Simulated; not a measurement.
**quartet OH: levels of theory compared**

Wanted: a comparison of 6 runs (UHF/aug-cc-pVTZ, UB3LYP/aug-cc-pVTZ, UCAM-B3LYP/aug-cc-pVTZ, UPBE0/aug-cc-pVTZ, UBCCD(T)/aug-cc-pVTZ, UCCSD(T)/aug-cc-pVTZ) of quartet OH. 

Program for the calculation: unnamed code.

28 further runs of the same task are left out: 28 set aside as unsound or not needed.

**Experimental background.**

The best established values for the free radical concern the A ²Σ⁺–X ²Π transition. Comb-referenced laser-induced fluorescence on a cold molecular beam puts the v = 0 origin of A at 971954529.2 MHz for ¹⁶OH and at 973940524.8 MHz for ¹⁶OD, the latter with errors of 0.021 and 0.062 MHz [1]. These are origins of an effective Hamiltonian written in N². The stretch is softer in A than in X, so zero-point energy lowers the origin by roughly 280 cm⁻¹ in OH and 200 cm⁻¹ in OD relative to the difference between the potential minima.

For OD, a fit to earlier term values gives 32528.873 cm⁻¹, counted from the lowest X level [2]. This is about 42 cm⁻¹ above the beam value because the zero of energy differs.

The rotational constants of A (v = 0) are 508601.5809 ± 0.0053 MHz for OH and 271124.841 ± 0.013 MHz for OD [1]. For X (v = 0), a global fit from earlier work gives 555661.4693 and 296158.6891 MHz [1], while another set based on earlier data has 18.5504 and 9.8831 cm⁻¹ [2]. The two OH values differ by about 0.016 cm⁻¹, probably through the form of the Hamiltonian. The spin-orbit constant of X in OH, also from earlier data, is −139.0746 cm⁻¹ [2].

Hyperfine constants of A (v = 0) come from fits that join the beam lines to earlier splittings. For the proton, b_F is 772.077 ± 0.026 MHz and c is 161.732 ± 0.068 MHz; for the deuteron they are 118.468 ± 0.020 and 24.863 ± 0.056 MHz, with eQq₀ = 0.277 ± 0.026 MHz [1]. The ratios of H to D, near 6.5, are those expected from the nuclear moments.

The D ²Σ⁻ state was measured by vacuum-ultraviolet Fourier-transform absorption in discharges through water vapour and helium. Counted from the lowest X level, its v = 0 and v = 1 origins are 81798.3457 ± 0.0084 and 84361.745 ± 0.033 cm⁻¹ in OH, and 81904.8700 ± 0.0092 and 83813.5024 ± 0.0059 cm⁻¹ in OD [2]. The vibrational intervals are thus 2563.40 and 1908.63 cm⁻¹. In OD, B is 8.22893 ± 0.00045 cm⁻¹ for v = 0 and 8.0568 ± 0.0059 cm⁻¹ for v = 1 [2].

Matrix values are less direct. The OH stretch lies at 3548.5 cm⁻¹ in irradiated, carbon-doped solid argon at 10 K [4]. A harmonic frequency for the free radical should be roughly 190 cm⁻¹ higher, mostly through anharmonicity, with some 20 cm⁻¹ due to the matrix. In solid neon at 7 K, OH from photolysed trace water shows sharp lines at 308 and 283 nm [3], which match the 0–0 and 1–0 bands of A–X.

The most doubtful value for structural comparison is B = 15.201 ± 0.014 cm⁻¹ for D (v = 0) in OH, a locally perturbed level fitted with higher-order terms [2]. It is about two per cent below what mass scaling from OD gives.

Sources

[1] "Precision spectra of $A\, ^2\Sigma^+,v'=0 \leftarrow X\, ^2\Pi_{3/2},v''=0,J''=3/2$ transitions in $^{16}$OH and $^{16}$OD" (2018, arXiv:1805.10194)
[2] "High-resolution one-photon absorption spectroscopy of the $D\,{}^2\Sigma^- \leftarrow X\,{}^2\Pi$ system of radical OH and OD" (2017, arXiv:1709.02509)
[3] "Can neutral and ionized PAHs be carriers of the UV extinction bump and the diffuse interstellar bands?" (2011, arXiv:1108.2972)
[4] "Laboratory experiments on the low temperature formation of carbonaceous grains in the ISM" (2017, arXiv:1710.08445)

This is context; the session makes no direct comparison.

### 1 The molecule

OH: 2 atoms, total charge 0, spin state quartet. SMILES of the parent species: `[OH]`. The coordinates come from a PBE0-D4/def2-TZVP relaxation. That shape belongs to the parent species and isn't relaxed for this state.

Bond lengths: O1–H2 0.973 Å.

### 2 A single-point energy at UHF/aug-cc-pVTZ (run 1)

Input file run.yaml:

```yaml
crystal:
  periodic: [false, false, false]
  atoms:
    - symbol: O
      position_ang: [0.415880, -0.133150, 0.214550]
    - symbol: H
      position_ang: [-0.415880, 0.133150, -0.214550]
basis:
  gaussian:
    orbitals: aug-cc-pVTZ
total_charge: 0
magnetization:
  spin_polarized: true
  initial_magnetization: 3
hamiltonian:
  xc: hf
accuracy: high
output:
  orbitals: {seedname: orbitals}
```

Launch:

```sh
dft run run.yaml --threads 1 --pin off --max-ram 3480MiB --events-out events.jsonl --progress --plain --runs-dir runs
```

Log:

```text
Warning: RAYON_NUM_THREADS=1 ignored (pool sized by the plan → 1); use --threads N
Functional definition: HF
  name "HF"
  exchange = exact_x
  correlation = 0
899 factors; integrals over basis functions are off by at most 3.0e-9 eV
mean field evaluation 1: about -2044.8359 eV, gradient 1.5e1 eV
mean field evaluation 2: about -2044.8365 eV, gradient 1.5e1 eV
mean field evaluation 4: about -2046.1339 eV, gradient 1.6e0 eV
mean field evaluation 8: about -2046.1620 eV, gradient 2.8e-4 eV
mean field -2046.16204338 eV, -75.1950681556 hartree, gradient 1.3e-8 eV, S^2 3.759557; 0 other end points of the search recorded, 0 dependent functions left out
reference -2046.16204338 eV, -75.1950681556 hartree; 6, 3 occupied and 63, 66 virtual orbitals, 899 factors
Total energy: -2046.16204338 eV, -75.1950681556 hartree
```

It took 0.44 s on 1 thread of Arm Neoverse V2, shared host; peak memory 0.098 GiB.

### 3 The energy at UB3LYP/aug-cc-pVTZ (run 2)

Input file job.yaml:

```yaml
crystal:
  periodic: [false, false, false]
  atoms:
    - {symbol: O, position_ang: [0.415880, -0.133150, 0.214550]}
    - {symbol: H, position_ang: [-0.415880, 0.133150, -0.214550]}
basis:
  gaussian:
    orbitals: aug-cc-pVTZ
magnetization:
  spin_polarized: true
  initial_magnetization: 3
hamiltonian:
  xc: {name: B3LYP}
accuracy: high
output: {orbitals: {seedname: orbitals}}
```

Launch:

```sh
dft run job.yaml --threads 1 --pin off --max-ram 3480MiB --events-out events.jsonl --progress --plain --runs-dir runs
```

Log:

```text
Warning: RAYON_NUM_THREADS=1 ignored (pool sized by the plan → 1); use --threads N
Functional definition: B3LYP
  name "B3LYP"
  parameter a0 = 0.2
  parameter ax = 0.72
  parameter ac = 0.81
  exchange = (1 - a0 - ax)*slater_x + ax*b88_x + a0*exact_x
  correlation = (1 - ac)*vwn_rpa_c + ac*lyp_c
899 factors; integrals over basis functions are off by at most 3.0e-9 eV
mean field evaluation 1: about -2053.9263 eV, gradient 7.2e0 eV
mean field evaluation 2: about -2054.1427 eV, gradient 3.6e0 eV
mean field evaluation 4: about -2054.1906 eV, gradient 2.1e-1 eV
mean field evaluation 8: about -2054.1886 eV, gradient 7.1e-3 eV
mean field evaluation 16: about -2054.1886 eV, gradient 5.7e-8 eV
mean field -2054.18863426 eV, -75.4900399300 hartree, gradient 7.1e-8 eV, S^2 3.752968; 0 other end points of the search recorded, 0 dependent functions left out
reference -2054.18866456 eV, -75.4900410436 hartree; 6, 3 occupied and 63, 66 virtual orbitals, 899 factors
Total energy: -2054.18866456 eV, -75.4900410436 hartree
```

Wall time 1.3 s (1 thread of Arm Neoverse V2, shared host); peak memory 0.12 GiB.

Runs 3 to 5 aren't shown in full; the table further down has their settings and results.

### 4 A single-point energy at UCCSD(T)/aug-cc-pVTZ (run 6)

Input file in.yaml:

```yaml
crystal:
  periodic: [false, false, false]
  atoms:
    - {symbol: O, position_ang: [0.415880, -0.133150, 0.214550]}
    - {symbol: H, position_ang: [-0.415880, 0.133150, -0.214550]}
basis:
  gaussian:
    orbitals: aug-cc-pVTZ
magnetization:
  spin_polarized: true
  initial_magnetization: 3
correlation:
  method: ccsd_t
  frozen_orbitals: {H: 0, O: 1}
accuracy: high
scf:
  omitted_lower_state_checks: [cluster_reference, increment]
```

Launch:

```sh
dft run in.yaml --threads 1 --pin off --max-ram 3480MiB --events-out events.jsonl --progress --plain --runs-dir runs
```

Log, cut to the lines that bear on the results:

```text
Warning: RAYON_NUM_THREADS=1 ignored (pool sized by the plan → 1); use --threads N
[... 2 set-up lines as earlier in the session ...]
[...]
899 factors; integrals over basis functions are off by at most 3.0e-9 eV
[...]
mean field -2046.16204338 eV, -75.1950681556 hartree, gradient 1.3e-8 eV, S^2 3.759557; 0 other end points of the search recorded, 0 dependent functions left out
1 core orbitals not correlated: weight in the atoms' cores, before any rotation towards them, 1.000 or more for the frozen orbitals, at most 0.000 for the correlated occupied ones
reference -2046.16204338 eV, -75.1950681556 hartree; 5, 2 occupied and 63, 66 virtual orbitals, 899 factors
second order -4.18441508 eV of doubles, -0.00000000 eV of singles
cycle   1  -4.55287098 eV  change   -3.7e-1 eV  update   3.7e-2
[...]
cycle  21  -4.68478584 eV  change  -3.7e-10 eV  update  4.0e-10
perturbative correction -0.10304719 eV, -0.0037869144 hartree
Total energy: -2050.94987641 eV, -75.3710177742 hartree
Checks for a lower state left out: cluster_reference, increment
```

It took 2.6 s on 1 thread of Arm Neoverse V2, shared host; peak memory 0.36 GiB.

### 5 Overview of the runs

```csv
run,level,frozen core orbitals,energy (Eh),HOMO energy (eV),⟨S²⟩,wall time
1,UHF/aug-cc-pVTZ,–,-75.195068,-5.36,3.760,0.44 s
2,UB3LYP/aug-cc-pVTZ,–,-75.490041,-3.33,3.753,1.3 s
3,UCAM-B3LYP/aug-cc-pVTZ,–,-75.463085,-4.49,3.753,1.7 s
4,UPBE0/aug-cc-pVTZ,–,-75.413214,-3.48,3.753,1.3 s
5,UBCCD(T)/aug-cc-pVTZ,1,-75.371029,–,3.760,3.9 s
6,UCCSD(T)/aug-cc-pVTZ,1,-75.371018,–,3.760,2.6 s
```

### 6 Summary of results

| quantity | value |
| --- | --- |
| run 6: total energy | -75.37102 Eh |
| run 6: correlation energy (1 core orbital frozen) | -175.9 mEh |
| run 6: (T) correction | -3.79 mEh |
| run 6: ⟨S²⟩ of the reference determinant | 3.760 |
| run 6: T1 diagnostic | 0.014 |

In words: Below the UHF energy at the same shape and in the same basis (aug-cc-pVTZ): UBCCD(T) -176.0 mEh; UCCSD(T) -175.9 mEh. Totals of different functionals can't be ranked against each other. All runs together took 11 s, the longest 3.9 s.
